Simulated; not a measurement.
# BH₄+ (triplet): one geometry, many settings at scale of all distances = 2.030

What do other methods and options give for BH₄+ (triplet) at this geometry, and how long do they take?

Program: an electronic-structure code, Gaussian basis. Level of theory: the settings change from run to run. These are calculated values, not measurements.

20 further runs of the same task are left out: 2 for a known fault of the program, 1 for a mislabelled method, 13 that didn't finish, 4 set aside as unsound or not needed.

### Step 1. What is computed

The geometry derives from a PBE0/def2-TZVP stationary point (not a proven minimum). All distances are scaled together.

5 atoms, charge 1, spin multiplicity 3.

Atoms are counted from 1 here; the program's logs count them from 0.

No contacts short enough for the rule that draws bonds.

### Step 2. CCSD(T) on UHF/cc-pVDZ

Input file in.yaml:

```yaml
crystal:
  periodic: [false, false, false]
  atoms:
    - {symbol: B, position_ang: [0.000000, 0.000000, 0.000000]}
    - {symbol: H, position_ang: [0.959124, 0.987179, 2.146327]}
    - {symbol: H, position_ang: [-0.986155, -0.955894, 2.148238]}
    - {symbol: H, position_ang: [-0.957983, 0.956946, -2.160483]}
    - {symbol: H, position_ang: [0.985014, -0.988231, -2.134083]}
basis:
  gaussian: {orbitals: cc-pVDZ}
total_charge: 1
magnetization: {spin_polarized: true, initial_magnetization: 2}
correlation: {method: ccsd_t, electrons: outside_noble_gas}
accuracy: high
```

Run with:

```bash
$ dft run in.yaml --threads 1 --pin off --events-out ev --progress --plain --max-ram 2393MiB
```

The program printed (excerpt; [...] marks lines left out):

```text
Functional definition: HF
  name "HF"
  cite "Fock, Z. Phys. 61, 126 (1930) doi:10.1007/BF01340294"
  parent pbe
[...]
666 factors; integrals over basis functions are off by at most 5.7e-9 eV
[...]
mean field -714.06815046 eV, -26.2415205166 hartree, gradient 2.8e-8 eV, S^2 3.109147; 29 other end points of the search recorded, 0 dependent functions left out
determinant -714.06815046 eV, -26.2415205166 hartree, with singles and doubles -715.70226318 eV, -26.3015730514 hartree
determinant -711.58765865 eV, -26.1503641241 hartree, with singles and doubles -712.01519839 eV, -26.1660759195 hartree
determinant -711.49822045 eV, -26.1470773308 hartree, with singles and doubles -712.04835075 eV, -26.1672942462 hartree
determinant -711.40436730 eV, -26.1436282909 hartree, with singles and doubles -711.84058154 eV, -26.1596588686 hartree
determinant -711.20811431 eV, -26.1364161267 hartree, with singles and doubles -711.62707479 eV, -26.1518126403 hartree
determinant -711.04116163 eV, -26.1302807287 hartree, with singles and doubles -712.57733998 eV, -26.1867342419 hartree
determinant -710.94229955 eV, -26.1266476145 hartree, with singles and doubles -711.39412194 eV, -26.1432517810 hartree
determinant -710.89984656 eV, -26.1250874960 hartree, with singles and doubles -713.14876939 eV, -26.2077338854 hartree
determinant -710.78437113 eV, -26.1208438520 hartree, with singles and doubles -711.17445547 eV, -26.1351791870 hartree
[...]
determinant -714.06815046 eV, -26.2415205166 hartree, with singles and doubles -715.70811571 eV, -26.3017881280 hartree
determinant -711.58765865 eV, -26.1503641241 hartree, with singles and doubles -712.04383859 eV, -26.1671284276 hartree
determinant -711.49822045 eV, -26.1470773308 hartree, with singles and doubles -712.08040740 eV, -26.1684723064 hartree
determinant -711.40436730 eV, -26.1436282909 hartree, with singles and doubles -711.84726975 eV, -26.1599046557 hartree
determinant -711.20811431 eV, -26.1364161267 hartree, with singles and doubles -711.63804262 eV, -26.1522157008 hartree
determinant -711.04116163 eV, -26.1302807287 hartree, with singles and doubles -712.49442683 eV, -26.1836872400 hartree
determinant -710.94229955 eV, -26.1266476145 hartree, with singles and doubles -711.41654538 eV, -26.1440758273 hartree
determinant -710.89984656 eV, -26.1250874960 hartree, with singles and doubles -711.94497687 eV, -26.1634953264 hartree
determinant -710.40354721 eV, -26.1068488312 hartree, with singles and doubles -714.61458356 eV, -26.2616015625 hartree
1 core orbitals not correlated: weight in the atoms' cores, before any rotation towards them, 1.000 or more for the frozen orbitals, at most 0.000 for the correlated occupied ones
reference -714.06815046 eV, -26.2415205166 hartree; 4, 2 occupied and 29, 31 virtual orbitals, 666 factors
second order -0.85309341 eV of doubles, -0.00000000 eV of singles
cycle   1  -1.64212981 eV  change   -2.2e-3 eV  update   2.0e-3
[...]
cycle  78  -1.65300961 eV  change  -4.7e-11 eV  update  1.4e-10
perturbative correction -0.01696022 eV, -0.0006232767 hartree
Total energy: -715.73812029 eV, -26.3028907759 hartree
```

It took 4.2 s on 1 thread of Arm Neoverse V2, shared host.

From the report: ⟨S²⟩ of the determinant 3.109 (pure triplet: 2.00); correlation -1.6700 eV; T1 0.052; largest double amplitude 0.13. The determinant is far from a pure spin state, so its energy mixes those of several spin states (harmless only where they are near-degenerate, as at dissociation).

### Step 3. CASSCF(2,3)/def2-SVP

in.yaml: that of step 2 with these lines changed.

```diff
@@ -9,6 +9,5 @@
 basis:
-  gaussian: {orbitals: cc-pVDZ}
+  gaussian: {orbitals: def2-SVP}
 total_charge: 1
-magnetization: {spin_polarized: true, initial_magnetization: 2}
-correlation: {method: ccsd_t, electrons: outside_noble_gas}
-accuracy: high
+magnetization: {spin_polarized: false, initial_magnetization: 2}
+correlation: {active_space: {window: {electrons: 2, orbitals: 3}}}
```

The command is unchanged.

The program printed:

```text
Functional definition: HF
  name "HF"
  cite "Fock, Z. Phys. 61, 126 (1930) doi:10.1007/BF01340294"
  parent pbe
  exchange = exact_x
  correlation = 0
350 factors; integrals over basis functions are off by at most 4.1e-4 eV
mean field evaluation 1: about -706.7597 eV, gradient 7.1e0 eV
mean field evaluation 2: about -706.7615 eV, gradient 7.1e0 eV
mean field evaluation 4: about -708.0342 eV, gradient 5.2e0 eV
mean field evaluation 8: about -709.3285 eV, gradient 1.7e0 eV
mean field evaluation 16: about -709.3809 eV, gradient 2.1e-1 eV
mean field evaluation 32: about -709.3824 eV, gradient 1.1e-1 eV
mean field evaluation 64: about -709.3815 eV, gradient 8.7e-2 eV
mean field -709.38184262 eV, -26.0693018800 hartree, gradient 2.7e-6 eV, S^2 2.000000; 4 other end points of the search recorded, 0 dependent functions left out
reference -709.38184262 eV, -26.0693018800 hartree; 5, 3 occupied and 29, 31 virtual orbitals, 350 factors
state -709.38184262 eV, -26.0693018800 hartree
Total energy: -709.38184262 eV, -26.0693018800 hartree
```

Wall time 0.24 s (1 thread of Arm Neoverse V2, shared host).

From the report: 9 determinants; active occupations 1.00, 1.00, 0.00. With so small a space the active step adds no correlation: the energy is the mean field's.

### Step 4. CCSDT on ROHF/6-31G*

in.yaml: that of step 3 with these lines changed.

```diff
@@ -9,5 +9,6 @@
 basis:
-  gaussian: {orbitals: def2-SVP}
+  gaussian: {orbitals: "6-31G*", fitting: {mean_field: def2-universal-jkfit}}
 total_charge: 1
 magnetization: {spin_polarized: false, initial_magnetization: 2}
-correlation: {active_space: {window: {electrons: 2, orbitals: 3}}}
+correlation: {method: ccsdt, electrons: outside_noble_gas}
+accuracy: high
```

Launched as before.

The program printed (excerpt; [...] marks lines left out):

```text
Functional definition: HF
  name "HF"
  cite "Fock, Z. Phys. 61, 126 (1930) doi:10.1007/BF01340294"
  parent pbe
[...]
147 factors; integrals over basis functions are off by at most 1.7e-1 eV
[...]
mean field -710.07474052 eV, -26.0947654082 hartree, gradient 1.8e-8 eV, S^2 2.000000; 5 other end points of the search recorded, 0 dependent functions left out
[...]
determinant -710.07474052 eV, -26.0947654082 hartree, with singles and doubles -714.83781581 eV, -26.2698051967 hartree
determinant -708.38892492 eV, -26.0328128276 hartree, with singles and doubles -714.00189014 eV, -26.2390854947 hartree
determinant -708.12537323 eV, -26.0231274817 hartree, with singles and doubles -713.99406918 eV, -26.2387980797 hartree
determinant -710.07474052 eV, -26.0947654082 hartree, with singles and doubles -715.46031479 eV, -26.2926816123 hartree
unrestricted determinant -713.91511576 eV, -26.2358965951 hartree, S^2 3.1097
1 core orbitals not correlated: weight in the atoms' cores, before any rotation towards them, 1.000 or more for the frozen orbitals, at most 0.000 for the correlated occupied ones
reference -710.07474052 eV, -26.0947654082 hartree; 4, 2 occupied and 18, 20 virtual orbitals, 147 factors
second order -2.94493381 eV of doubles, -0.00733672 eV of singles
cycle   1  -3.09788328 eV  change    -1.1e0 eV  update   1.7e-1
[...]
cycle  46  -5.47995123 eV  change   5.5e-10 eV  update  3.0e-10
WARN: these amplitudes may be one of several solutions (largest doubles amplitude 0.78, level shift 4.85 eV)
Total energy: -715.55469175 eV, -26.2961499012 hartree
```

Wall time 1.5 s (1 thread of Arm Neoverse V2, shared host).

From the report: correlation -5.4800 eV; T1 0.080; largest double amplitude 0.78. The report flags that the cluster equations may have other roots.

### Step 5. CCSD on ROHF/cc-pVDZ

in.yaml: that of step 4 with these lines changed.

```diff
@@ -9,6 +9,6 @@
 basis:
-  gaussian: {orbitals: "6-31G*", fitting: {mean_field: def2-universal-jkfit}}
+  gaussian: {orbitals: cc-pVDZ, fitting: {mean_field: def2-universal-jkfit}, point_charges: [{charge: 1.00, position_ang: [4.534, 0.811, -0.880]}]}
 total_charge: 1
 magnetization: {spin_polarized: false, initial_magnetization: 2}
-correlation: {method: ccsdt, electrons: outside_noble_gas}
-accuracy: high
+correlation: {method: ccsd, electrons: all}
+output: {forces: true}
```

The command is unchanged.

The program printed (excerpt; [...] marks lines left out):

```text
Functional definition: HF
  name "HF"
  cite "Fock, Z. Phys. 61, 126 (1930) doi:10.1007/BF01340294"
  parent pbe
[...]
147 factors; integrals over basis functions are off by at most 6.2e-1 eV
[...]
mean field -707.44233854 eV, -25.9980264199 hartree, gradient 1.7e-6 eV, S^2 2.000000; 15 other end points of the search recorded, 0 dependent functions left out
[...]
determinant -707.44233854 eV, -25.9980264199 hartree, with singles and doubles -712.14406319 eV, -26.1708116138 hartree
determinant -707.35091137 eV, -25.9946665330 hartree, with singles and doubles -712.12087697 eV, -26.1699595359 hartree
determinant -707.28617665 eV, -25.9922875762 hartree, with singles and doubles -711.81245522 eV, -26.1586252454 hartree
determinant -707.15318094 eV, -25.9874000738 hartree, with singles and doubles -711.77330454 eV, -26.1571864846 hartree
[...]
unrestricted determinant -711.10792803 eV, -26.1327343487 hartree, S^2 3.1097
reference -707.44233854 eV, -25.9980264199 hartree; 5, 3 occupied and 29, 31 virtual orbitals, 147 factors
second order -2.98854584 eV of doubles, -0.00962404 eV of singles
cycle   1  -3.24277342 eV  change    -1.0e0 eV  update   1.6e-1
[...]
cycle  64  -5.25570177 eV  change    4.5e-7 eV  update   1.5e-6
WARN: these amplitudes may be one of several solutions (largest doubles amplitude 0.72, level shift 3.85 eV)
[...]
Total energy: -712.69804031 eV, -26.1911698973 hartree
Atom 0 at     0.000000     0.000000     0.000000 Å, force    -0.594541    -0.131700    -0.207526 eV/Å
Atom 1 at     0.959124     0.987179     2.146327 Å, force    -0.195791    -0.171638     0.080506 eV/Å
Atom 2 at    -0.986155    -0.955894     2.148238 Å, force     0.231674     0.240481    -0.070007 eV/Å
Atom 3 at    -0.957983     0.956946    -2.160483 Å, force    -0.017593     0.002553     0.193805 eV/Å
Atom 4 at     0.985014    -0.988231    -2.134083 Å, force     0.010032    -0.041848     0.106908 eV/Å
Dipole moment:    -0.117447    -0.024419     0.022715 e Å
```

Wall time 6 s (1 thread of Arm Neoverse V2, shared host).

From the report: correlation -5.2557 eV; T1 0.081; largest double amplitude 0.72. The report flags that the cluster equations may have other roots.

[end of part 1 of 2]
